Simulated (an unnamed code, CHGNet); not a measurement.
**Enthalpy of formation of zinc-blende InSb: levels of theory against measurement**

Reference value: -0.16 eV/atom (measured, 298 K, not corrected to a static lattice; as tabulated in Zhang et al. (2018), doi:10.1038/s41524-018-0065-z).

```tsv
level (code)	value (eV/atom)	difference (eV/atom)
CHGNet-r²SCAN (CHGNet)	-0.250	-0.090
LDA (unnamed code)	-0.087	+0.073
PBE (unnamed code)	-0.126	+0.034
PBEsol (unnamed code)	-0.078	+0.082
PBE-D3(BJ) (unnamed code)	-0.043	+0.117
PBE-D4 (unnamed code)	-0.041	+0.119
rVV10 (unnamed code)	-0.084	+0.076
r²SCAN (unnamed code)	-0.248	-0.088
PBE0 (unnamed code)	-0.249	-0.089
```

Nearest: PBE (+0.034 eV/atom). LDA, rVV10, PBEsol, r²SCAN, PBE0 and CHGNet-r²SCAN follow, 0.073 to 0.090 eV/atom off on one side or the other, too close to rank among themselves given doubts on the reference and the settings, temperature and zero-point motion. Farthest off: PBE-D3(BJ) (+0.117 eV/atom), PBE-D4 (+0.119 eV/atom). Of these only PBE lands within 0.05 eV/atom.

The measured value isn't corrected to a static lattice, so vibrations enter the comparison.  Density-functional levels without +SOC have no spin–orbit coupling, which shifts binding energies of heavy elements. Each level is taken at its own relaxed cell. The unnamed code's density-functional and Hartree–Fock values are scalar-relativistic unless marked +SOC, with PAW data made under PBE.

Machine-learned potentials (CHGNet-r²SCAN) are trained on DFT data, which may include these solids.

Differences are worked out from the printed values.

The unnamed code is a quantum-chemistry and plane-wave program.
